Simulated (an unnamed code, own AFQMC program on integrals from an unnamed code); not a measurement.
**AlCCl (triplet): AFQMC on the coupled-cluster ladder at angle Al1–C2–Cl3 = 155.1°, cc-pVDZ**

How near does AFQMC come to the top of the ladder for AlCCl (triplet)?

Program: unnamed code, Gaussian basis, and an in-house AFQMC program on its integrals; all values are calculated. Level of theory: cc-pVDZ, frozen cores. These are calculated values, not measurements.

Plan: PBE (unrestricted); r2SCAN (unrestricted); PBE0 (unrestricted); B3LYP (unrestricted); wB97M-V (unrestricted); B2PLYP (unrestricted); CCSD(T) on UHF; CCSDT(Q) on UHF; Phaseless AFQMC, CISD trial on UHF; CCSD(T) on ROHF; CCSDT(Q) on ROHF; Phaseless AFQMC, CISD trial on ROHF.

**1. What is computed**

The geometry derives from a PBE0/def2-TZVP stationary point (not a proven minimum). One angle is set to the value named; bond lengths are kept.

3 atoms, charge 0, spin multiplicity 3.

Atoms are counted from 1 here; the program's logs count them from 0.

Bond lengths: Al1–C2 1.945 Å, C2–Cl3 1.645 Å. Angles: Al1–C2–Cl3 155.1°.

**2. PBE (unrestricted)**

Contents of in.yaml:

```yaml
crystal:
  periodic: [false, false, false]
  atoms:
    - {symbol: Al, position_ang: [0.161319, 0.000000, 1.801826]}
    - {symbol: C, position_ang: [-0.258025, 0.000000, -0.097555]}
    - {symbol: Cl, position_ang: [0.096705, 0.000000, -1.704271]}
basis:
  gaussian: {orbitals: cc-pVDZ}
magnetization: {spin_polarized: true, initial_magnetization: 2}
hamiltonian: {xc: {name: PBE}}
output: {orbitals: {seedname: orbitals}}
```

On the command line:

```console
$ dft run in.yaml --threads 1 --pin off --events-out ev --progress --plain --max-ram 1843MiB
```

Log:

```text
Functional definition: PBE
  name "PBE"
  cite "Perdew, Burke & Ernzerhof, Phys. Rev. Lett. 77, 3865 (1996) doi:10.1103/PhysRevLett.77.3865"
  parent pbe
  parameter kappa = 0.804
  parameter beta = 0.06672455060314922
  exchange = pbe_x(kappa = kappa, mu = beta*pi^2/3)
  correlation = pbe_c(beta = beta)
511 factors; integrals over basis functions are off by at most 1.4e-3 eV
mean field evaluation 1: about -20134.1091 eV, gradient 3.9e1 eV
mean field evaluation 2: about -20086.6934 eV, gradient 7.4e1 eV
mean field evaluation 4: about -20134.7844 eV, gradient 2.9e1 eV
mean field evaluation 8: about -20143.0128 eV, gradient 2.6e-1 eV
mean field evaluation 16: about -20143.0131 eV, gradient 1.5e-4 eV
mean field evaluation 32: about -20142.3136 eV, gradient 2.1e0 eV
mean field -20143.01306048 eV, -740.2420765482 hartree, gradient 3.6e-5 eV, S^2 2.020824; 4 other end points of the search recorded, 0 dependent functions left out
reference -20143.01309128 eV, -740.2420776798 hartree; 19, 17 occupied and 31, 33 virtual orbitals, 511 factors
Total energy: -20143.01309128 eV, -740.2420776798 hartree
```

It took 1.9 s on 1 thread of Intel Xeon 6975P-C (Granite Rapids), shared host.

From the report: ⟨S²⟩ of the determinant 2.021 (pure triplet: 2.00).

**3. r2SCAN (unrestricted)**

Edit in.yaml of step 2 so:

```diff
@@ -9,3 +9,2 @@
 magnetization: {spin_polarized: true, initial_magnetization: 2}
-hamiltonian: {xc: {name: PBE}}
-output: {orbitals: {seedname: orbitals}}
+hamiltonian: {xc: {name: r2SCAN}}
```

The command is unchanged.

Log, shortened:

```text
Functional definition: r2SCAN
  name "r2SCAN"
  cite "Furness, Kaplan, Ning, Perdew & Sun, J. Phys. Chem. Lett. 11, 8208 (2020) doi:10.1021/acs.jpclett.0c02405"
  cite "Furness, Kaplan, Ning, Perdew & Sun, J. Phys. Chem. Lett. 11, 9248 (2020) doi:10.1021/acs.jpclett.0c03077"
  parent r2scan
[...]
511 factors; integrals over basis functions are off by at most 1.4e-3 eV
[...]
mean field -20150.93986576 eV, -740.5333812692 hartree, gradient 4.2e-5 eV, S^2 2.051989; 3 other end points of the search recorded, 0 dependent functions left out
reference -20150.93987681 eV, -740.5333816753 hartree; 19, 17 occupied and 31, 33 virtual orbitals, 511 factors
Total energy: -20150.93987681 eV, -740.5333816753 hartree
```

It took 2.2 s on 1 thread of Intel Xeon 6975P-C (Granite Rapids), shared host.

From the report: ⟨S²⟩ of the determinant 2.052 (pure triplet: 2.00).

**4. PBE0 (unrestricted)**

Edit in.yaml of step 3 so:

```diff
@@ -9,2 +9,3 @@
 magnetization: {spin_polarized: true, initial_magnetization: 2}
-hamiltonian: {xc: {name: r2SCAN}}
+hamiltonian: {xc: {name: PBE0}}
+output: {orbitals: {seedname: orbitals}}
```

The command is unchanged.

Log:

```text
Functional definition: PBE0
  name "PBE0"
  cite "Adamo & Barone, J. Chem. Phys. 110, 6158 (1999) doi:10.1063/1.478522"
  cite "Perdew, Burke & Ernzerhof, Phys. Rev. Lett. 77, 3865 (1996) doi:10.1103/PhysRevLett.77.3865"
  parent pbe
  parameter a = 0.25
  parameter kappa = 0.804
  parameter beta = 0.06672455060314922
  exchange = (1 - a)*pbe_x(kappa = kappa, mu = beta*pi^2/3) + a*exact_x
  correlation = pbe_c(beta = beta)
511 factors; integrals over basis functions are off by at most 1.4e-3 eV
mean field evaluation 1: about -20140.8251 eV, gradient 2.5e1 eV
mean field evaluation 2: about -20130.1960 eV, gradient 4.4e1 eV
mean field evaluation 4: about -20144.4827 eV, gradient 3.0e0 eV
mean field evaluation 8: about -20144.6469 eV, gradient 9.3e-2 eV
mean field evaluation 16: about -20144.6471 eV, gradient 7.5e-5 eV
mean field -20144.64709868 eV, -740.3021263443 hartree, gradient 7.7e-5 eV, S^2 2.032111; 3 other end points of the search recorded, 0 dependent functions left out
reference -20144.64712151 eV, -740.3021271832 hartree; 19, 17 occupied and 31, 33 virtual orbitals, 511 factors
Total energy: -20144.64712151 eV, -740.3021271832 hartree
```

It took 1.2 s on 1 thread of Intel Xeon 6975P-C (Granite Rapids), shared host.

From the report: ⟨S²⟩ of the determinant 2.032 (pure triplet: 2.00).

**5. B3LYP (unrestricted)**

Edit in.yaml of step 4 so:

```diff
@@ -9,3 +9,2 @@
 magnetization: {spin_polarized: true, initial_magnetization: 2}
-hamiltonian: {xc: {name: PBE0}}
-output: {orbitals: {seedname: orbitals}}
+hamiltonian: {xc: {name: B3LYP}}
```

The command is unchanged.

Log, shortened:

```text
Functional definition: B3LYP
  name "B3LYP"
  cite "Stephens, Devlin, Chabalowski & Frisch, J. Phys. Chem. 98, 11623 (1994) doi:10.1021/j100096a001"
  cite "Becke, Phys. Rev. A 38, 3098 (1988) doi:10.1103/PhysRevA.38.3098"
  cite "Lee, Yang & Parr, Phys. Rev. B 37, 785 (1988) doi:10.1103/PhysRevB.37.785"
  cite "Vosko, Wilk & Nusair, Can. J. Phys. 58, 1200 (1980) doi:10.1139/p80-159"
[...]
511 factors; integrals over basis functions are off by at most 1.4e-3 eV
[...]
mean field -20154.04378693 eV, -740.6474482681 hartree, gradient 2.3e-5 eV, S^2 2.020537; 0 other end points of the search recorded, 0 dependent functions left out
reference -20154.04398843 eV, -740.6474556731 hartree; 19, 17 occupied and 31, 33 virtual orbitals, 511 factors
Total energy: -20154.04398843 eV, -740.6474556731 hartree
```

Wall time 1.1 s (1 thread of Intel Xeon 6975P-C (Granite Rapids), shared host).

From the report: ⟨S²⟩ of the determinant 2.021 (pure triplet: 2.00).

**6. wB97M-V (unrestricted)**

Edit in.yaml of step 5 so:

```diff
@@ -9,2 +9,3 @@
 magnetization: {spin_polarized: true, initial_magnetization: 2}
-hamiltonian: {xc: {name: B3LYP}}
+hamiltonian: {xc: {name: wB97M-V}}
+output: {orbitals: {seedname: orbitals}}
```

The command is unchanged.

Log, shortened:

```text
Functional definition: wB97M-V
  name "wB97M-V"
  cite "Mardirossian & Head-Gordon, J. Chem. Phys. 144, 214110 (2016) doi:10.1063/1.4952647"
  cite "Becke, J. Chem. Phys. 107, 8554 (1997) doi:10.1063/1.475007"
  cite "Vydrov & Van Voorhis, J. Chem. Phys. 133, 244103 (2010) doi:10.1063/1.3521275"
  # Of w^i u^j: cxij and so on, Table III.
[...]
  gx(w, u) = 1 - cx + cx01*u + cx10*w
  gss(w, u) = css00 + css04*u^4 + css10*w + css20*w^2 + css43*w^4*u^3
  gos(w, u) = cos00 + cos10*w + (cos20 + cos21*u)*w^2 + (cos60 + cos61*u)*w^6
[...]
      + integral(e_c_pw_mod_opposite_spin*gos(b97_w_opposite, b97_u_opposite)) + vv10(b, c)
511 factors; integrals over basis functions are off by at most 1.4e-3 eV
146 factors; integrals over basis functions are off by at most 2.1e-5 eV
[...]
mean field -20151.81447092 eV, -740.5655224159 hartree, gradient 2.8e-5 eV, S^2 2.010015; 0 other end points of the search recorded, 0 dependent functions left out
reference -20151.81450383 eV, -740.5655236253 hartree; 19, 17 occupied and 31, 33 virtual orbitals, 511 factors
Total energy: -20151.81450383 eV, -740.5655236253 hartree
```

Wall time 3.8 s (1 thread of Intel Xeon 6975P-C (Granite Rapids), shared host).

From the report: ⟨S²⟩ of the determinant 2.010 (pure triplet: 2.00).

**7. B2PLYP (unrestricted)**

Edit in.yaml of step 6 so:

```diff
@@ -9,3 +9,3 @@
 magnetization: {spin_polarized: true, initial_magnetization: 2}
-hamiltonian: {xc: {name: wB97M-V}}
-output: {orbitals: {seedname: orbitals}}
+hamiltonian: {xc: {name: B2PLYP}}
+correlation: {electrons: outside_noble_gas}
```

The command is unchanged.

Log, shortened:

```text
Functional definition: B2PLYP
  name "B2PLYP"
  cite "Grimme, J. Chem. Phys. 124, 034108 (2006) doi:10.1063/1.2148954"
  cite "Becke, Phys. Rev. A 38, 3098 (1988) doi:10.1103/PhysRevA.38.3098"
  cite "Lee, Yang & Parr, Phys. Rev. B 37, 785 (1988) doi:10.1103/PhysRevB.37.785"
[...]
511 factors; integrals over basis functions are off by at most 1.4e-3 eV
[...]
mean field -20142.30322634 eV, -740.2159906246 hartree, gradient 5.9e-6 eV, S^2 2.041336; 4 other end points of the search recorded, 0 dependent functions left out
11 core orbitals not correlated: weight in the atoms' cores, before any rotation towards them, 1.000 or more for the frozen orbitals, at most 0.000 for the correlated occupied ones
reference -20142.30335310 eV, -740.2159952829 hartree; 8, 6 occupied and 31, 33 virtual orbitals, 511 factors
second order -9.17152563 eV of doubles, -0.00000000 eV of singles
Total energy: -20144.77966502 eV, -740.3069980675 hartree
```

Run time: 2 s. Hardware: 1 thread of Intel Xeon 6975P-C (Granite Rapids), shared host.

From the report: ⟨S²⟩ of the determinant 2.041 (pure triplet: 2.00).

**8. CCSD(T) on UHF**

Edit in.yaml of step 7 so:

```diff
@@ -9,3 +9,2 @@
 magnetization: {spin_polarized: true, initial_magnetization: 2}
-hamiltonian: {xc: {name: B2PLYP}}
-correlation: {electrons: outside_noble_gas}
+correlation: {method: ccsd_t, electrons: outside_noble_gas, hamiltonian_folder: ham}
```

The command is unchanged.

Log, shortened:

```text
Functional definition: HF
  name "HF"
  cite "Fock, Z. Phys. 61, 126 (1930) doi:10.1007/BF01340294"
  parent pbe
[...]
511 factors; integrals over basis functions are off by at most 1.4e-3 eV
[...]
mean field -20114.62408013 eV, -739.1988007629 hartree, gradient 2.4e-6 eV, S^2 2.168746; 11 other end points of the search recorded, 0 dependent functions left out
determinant -20114.62408013 eV, -739.1988007629 hartree, with singles and doubles -20122.78832207 eV, -739.4988311203 hartree
determinant -20112.29816505 eV, -739.1133249603 hartree, with singles and doubles -20120.67220955 eV, -739.4210654196 hartree
determinant -20112.26831501 eV, -739.1122279913 hartree, with singles and doubles -20120.47663297 eV, -739.4138781127 hartree
determinant -20111.96781358 eV, -739.1011847675 hartree, with singles and doubles -20120.76702245 eV, -739.4245497295 hartree
determinant -20111.80425370 eV, -739.0951740528 hartree, with singles and doubles -20119.37347425 eV, -739.3733377776 hartree
11 core orbitals not correlated: weight in the atoms' cores, before any rotation towards them, 1.000 or more for the frozen orbitals, at most 0.000 for the correlated occupied ones
reference -20114.62408013 eV, -739.1988007629 hartree; 8, 6 occupied and 31, 33 virtual orbitals, 511 factors
second order -7.05649708 eV of doubles, -0.00000000 eV of singles
cycle   1  -8.16671336 eV  change   -2.5e-3 eV  update   3.2e-3
[...]
cycle   9  -8.16902904 eV  change    4.6e-6 eV  update   8.3e-6
perturbative correction -0.25861592 eV, -0.0095039599 hartree
Total energy: -20123.05172510 eV, -739.5085110030 hartree
```

Run time: 4.1 s. Hardware: 1 thread of Intel Xeon 6975P-C (Granite Rapids), shared host.

From the report: ⟨S²⟩ of the determinant 2.169 (pure triplet: 2.00); correlation -8.4276 eV; T1 0.041; largest double amplitude 0.09.

This run also writes the integrals to the folder ham.

**9. CCSDT(Q) on UHF**

Edit in.yaml of step 8 so:

```diff
@@ -9,2 +9,2 @@
 magnetization: {spin_polarized: true, initial_magnetization: 2}
-correlation: {method: ccsd_t, electrons: outside_noble_gas, hamiltonian_folder: ham}
+correlation: {method: ccsdt_q, electrons: outside_noble_gas}
```

The command is unchanged.

Log, shortened:

```text
Functional definition: HF
  name "HF"
  cite "Fock, Z. Phys. 61, 126 (1930) doi:10.1007/BF01340294"
  parent pbe
[...]
946 factors; integrals over basis functions are off by at most 1.2e-7 eV
[...]
mean field -20114.62415900 eV, -739.1988036614 hartree, gradient 2.5e-6 eV, S^2 2.168751; 11 other end points of the search recorded, 0 dependent functions left out
determinant -20114.62415900 eV, -739.1988036614 hartree, with singles and doubles -20122.78842381 eV, -739.4988348591 hartree
determinant -20112.29824939 eV, -739.1133280597 hartree, with singles and doubles -20120.67230692 eV, -739.4210689978 hartree
determinant -20112.26840128 eV, -739.1122311620 hartree, with singles and doubles -20120.47672355 eV, -739.4138814415 hartree
determinant -20111.96789389 eV, -739.1011877190 hartree, with singles and doubles -20120.76711575 eV, -739.4245531579 hartree
determinant -20111.80435314 eV, -739.0951777074 hartree, with singles and doubles -20119.37358121 eV, -739.3733417082 hartree
11 core orbitals not correlated: weight in the atoms' cores, before any rotation towards them, 1.000 or more for the frozen orbitals, at most 0.000 for the correlated occupied ones
reference -20114.62415900 eV, -739.1988036614 hartree; 8, 6 occupied and 31, 33 virtual orbitals, 946 factors
second order -7.05652156 eV of doubles, -0.00000000 eV of singles
cycle   1  -7.67789688 eV  change   -6.2e-1 eV  update   1.1e-1
[...]
cycle  27  -8.47021460 eV  change   -5.5e-7 eV  update   7.3e-7
perturbative correction -0.02256515 eV, -0.0008292541 hartree
Total energy: -20123.11693876 eV, -739.5109075608 hartree
```

Wall time 32 s (1 thread of Intel Xeon 6975P-C (Granite Rapids), shared host); peak memory 0.55 GiB.

From the report: ⟨S²⟩ of the determinant 2.169 (pure triplet: 2.00); correlation -8.4928 eV; T1 0.043; largest double amplitude 0.10.

[end of part 1 of 2]
